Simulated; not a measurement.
# Si2P (doublet): correlated methods under varied settings, part 2 of 2

Gaussian basis; the settings change from run to run.

## Step 6: BCCD(T) on UHF/cc-pVDZ

Contents of in.yaml:

```yaml
crystal:
  periodic: [false, false, false]
  atoms:
    - {symbol: P, position_ang: [0.000000, 0.000000, -2.143900]}
    - {symbol: Si, position_ang: [0.000000, 0.000000, -0.041700]}
    - {symbol: Si, position_ang: [0.000000, 0.000000, 2.185600]}
basis:
  gaussian: {orbitals: cc-pVDZ}
magnetization: {spin_polarized: true, initial_magnetization: 1}
correlation: {method: bccd_t, electrons: outside_noble_gas}
```

The run is started by

```
$ dft run in.yaml --threads 1 --pin off --events-out ev --progress --plain --max-ram 2393MiB
```

What it wrote:

```text
Functional definition: HF
  name "HF"
  cite "Fock, Z. Phys. 61, 126 (1930) doi:10.1007/BF01340294"
  parent pbe
  exchange = exact_x
  correlation = 0
562 factors; integrals over basis functions are off by at most 7.5e-4 eV
mean field evaluation 1: about -24990.2548 eV, gradient 1.4e1 eV
mean field evaluation 2: about -24990.4709 eV, gradient 1.4e1 eV
mean field evaluation 4: about -24992.7251 eV, gradient 2.6e0 eV
mean field evaluation 8: about -24993.1034 eV, gradient 1.1e0 eV
mean field evaluation 16: about -24993.8573 eV, gradient 3.1e-5 eV
mean field evaluation 32: about -24993.5264 eV, gradient 1.6e-1 eV
mean field evaluation 64: about -24992.8450 eV, gradient 1.2e0 eV
mean field evaluation 96: about -24993.1499 eV, gradient 6.7e-5 eV
mean field evaluation 128: about -24993.5257 eV, gradient 1.6e0 eV
mean field evaluation 160: about -24993.5703 eV, gradient 4.4e-3 eV
mean field evaluation 192: about -24993.5703 eV, gradient 8.8e-5 eV
mean field evaluation 224: about -24991.7495 eV, gradient 6.3e0 eV
mean field evaluation 256: about -24992.9506 eV, gradient 9.4e-1 eV
mean field evaluation 288: about -24988.3864 eV, gradient 1.3e1 eV
mean field evaluation 320: about -24993.4817 eV, gradient 8.7e-1 eV
mean field evaluation 352: about -24993.4078 eV, gradient 1.6e0 eV
mean field evaluation 384: about -24991.2169 eV, gradient 3.8e-2 eV
mean field evaluation 416: about -24993.0678 eV, gradient 4.3e-3 eV
mean field evaluation 448: about -24991.7647 eV, gradient 1.2e-1 eV
mean field evaluation 480: about -24993.8573 eV, gradient 1.9e-3 eV
mean field evaluation 512: about -24992.3356 eV, gradient 4.2e0 eV
mean field evaluation 544: about -24993.0677 eV, gradient 3.4e-2 eV
mean field evaluation 576: about -24992.9115 eV, gradient 1.9e0 eV
mean field evaluation 608: about -24992.7366 eV, gradient 7.7e-1 eV
mean field evaluation 640: about -24993.5696 eV, gradient 4.6e-2 eV
mean field evaluation 672: about -24991.8054 eV, gradient 8.1e-3 eV
mean field evaluation 704: about -24990.3695 eV, gradient 8.9e0 eV
mean field evaluation 736: about -24991.6836 eV, gradient 1.0e0 eV
mean field evaluation 768: about -24991.4459 eV, gradient 5.7e0 eV
mean field evaluation 800: about -24992.8416 eV, gradient 7.1e-1 eV
mean field evaluation 832: about -24992.8287 eV, gradient 8.5e-1 eV
mean field evaluation 864: about -24992.9343 eV, gradient 4.1e-1 eV
mean field evaluation 896: about -24991.4798 eV, gradient 3.4e0 eV
mean field evaluation 928: about -24991.6138 eV, gradient 2.1e0 eV
mean field evaluation 960: about -24991.6298 eV, gradient 2.0e0 eV
mean field evaluation 992: about -24993.1499 eV, gradient 5.1e-6 eV
mean field evaluation 1024: about -24993.1498 eV, gradient 3.4e-2 eV
mean field -24993.85729776 eV, -918.5073142477 hartree, gradient 3.6e-6 eV, S^2 1.902122; 19 other end points of the search recorded, 0 dependent functions left out
determinant -24993.85729776 eV, -918.5073142477 hartree, with singles and doubles -25001.28748011 eV, -918.7803684126 hartree
determinant -24993.57031613 eV, -918.4967678672 hartree, with singles and doubles -25001.23380268 eV, -918.7783958034 hartree
determinant -24993.06778469 eV, -918.4783001776 hartree, with singles and doubles -25000.36508442 eV, -918.7464709965 hartree
determinant -24992.07975643 eV, -918.4419908086 hartree, with singles and doubles -24999.55331499 eV, -918.7166390199 hartree
determinant -24991.80544081 eV, -918.4319098957 hartree, with singles and doubles -24999.57511470 eV, -918.7174401445 hartree
determinant -24991.21695695 eV, -918.4102835126 hartree, with singles and doubles -24999.55607919 eV, -918.7167406025 hartree
determinant -24993.85729776 eV, -918.5073142477 hartree, with singles and doubles -25001.34217029 eV, -918.7823782400 hartree
determinant -24993.57031613 eV, -918.4967678672 hartree, with singles and doubles -25001.29791249 eV, -918.7807517957 hartree
mean field evaluation 1056: about -24993.5703 eV, gradient 6.1e-5 eV
15 core orbitals not correlated: weight in the atoms' cores, before any rotation towards them, 1.000 or more for the frozen orbitals, at most 0.000 for the correlated occupied ones
reference -24993.57031613 eV, -918.4967678673 hartree; 7, 6 occupied and 32, 33 virtual orbitals, 562 factors
second order -6.33899365 eV of doubles, -0.00000000 eV of singles
cycle   1  -7.64483141 eV  change    8.3e-2 eV  update   8.2e-2
cycle   2  -7.71081270 eV  change   -6.6e-2 eV  update   2.6e-2
cycle   3  -7.69273570 eV  change    1.8e-2 eV  update   1.9e-2
cycle   4  -7.68017766 eV  change    1.3e-2 eV  update   1.5e-2
cycle   5  -7.67752985 eV  change    2.6e-3 eV  update   1.2e-2
cycle   6  -7.68381005 eV  change   -6.3e-3 eV  update   1.0e-2
cycle   7  -7.68977074 eV  change   -6.0e-3 eV  update   8.7e-3
cycle   8  -7.70062920 eV  change   -1.1e-2 eV  update   7.9e-3
cycle   9  -7.70097078 eV  change   -3.4e-4 eV  update   7.1e-3
cycle  10  -7.71483269 eV  change   -1.4e-2 eV  update   6.1e-3
cycle  11  -7.71137896 eV  change    3.5e-3 eV  update   5.8e-3
cycle  12  -7.72618873 eV  change   -1.5e-2 eV  update   4.7e-3
cycle  13  -7.67648169 eV  change    5.0e-2 eV  update   4.1e-3
cycle  14  -7.70800660 eV  change   -3.2e-2 eV  update   2.2e-3
cycle  15  -7.70973781 eV  change   -1.7e-3 eV  update   2.5e-3
cycle  16  -7.69355237 eV  change    1.6e-2 eV  update   1.5e-3
cycle  17  -7.69719015 eV  change   -3.6e-3 eV  update   8.3e-4
cycle  18  -7.69885462 eV  change   -1.7e-3 eV  update   4.6e-4
cycle  19  -7.69848126 eV  change    3.7e-4 eV  update   5.0e-4
cycle  20  -7.69833292 eV  change    1.5e-4 eV  update   1.6e-4
cycle  21  -7.69843970 eV  change   -1.1e-4 eV  update   1.4e-4
cycle  22  -7.69846803 eV  change   -2.8e-5 eV  update   9.6e-5
cycle  23  -7.69849123 eV  change   -2.3e-5 eV  update   5.6e-5
cycle  24  -7.69852863 eV  change   -3.7e-5 eV  update   3.5e-5
cycle  25  -7.69855642 eV  change   -2.8e-5 eV  update   2.8e-5
cycle  26  -7.69857164 eV  change   -1.5e-5 eV  update   1.9e-5
cycle  27  -7.69859722 eV  change   -2.6e-5 eV  update   1.5e-5
cycle  28  -7.69860672 eV  change   -9.5e-6 eV  update   1.0e-5
cycle  29  -7.69860503 eV  change    1.7e-6 eV  update   6.2e-6
perturbative correction -0.68086904 eV, -0.0250214756 hartree
Total energy: -25001.94979020 eV, -918.8047078596 hartree
```

Wall time 29 s (1 thread of Arm Neoverse V1, shared host).

From the report: ⟨S²⟩ of the determinant 1.665 (pure doublet: 0.75); correlation -8.3795 eV; largest double amplitude 0.14. The determinant of BCCD(T) (⟨S²⟩ 1.67) is far from a pure spin state, so its energy mixes those of several spin states; that is harmless only where they are near-degenerate.

## Step 7: The runs in one table

 † marks a result that the program doubts.

```
                 level         correlated  functions  energy (eV)   time
   MP2 on UHF/def2-SVP  outside noble gas         54  -24991.4381    7 s
CCSD(T) on UHF/cc-pVDZ            valence         54  -25001.8305  3.9 s
  BCCD on ROHF/6-31G †                all         39  -24995.1225   41 s
  BCCD on UHF/6-31G* †  outside noble gas         57  -24999.2616   29 s
BCCD(T) on UHF/cc-pVDZ  outside noble gas         54  -25001.9498   29 s
```

## Step 8: Summary of results

What follows sums up all 2 parts.

| quantity | value |
| --- | --- |
| runs | 5 |
| quickest | CCSD(T) on UHF/cc-pVDZ, 3.9 s |
| slowest | BCCD on ROHF/6-31G †, 41 s |

**Reading.** Total energies in different bases, with other cores or another treatment of relativity can't be set against each other. BCCD on ROHF/6-31G † took 10 times as long as CCSD(T) on UHF/cc-pVDZ; the jobs differ in more than the method.
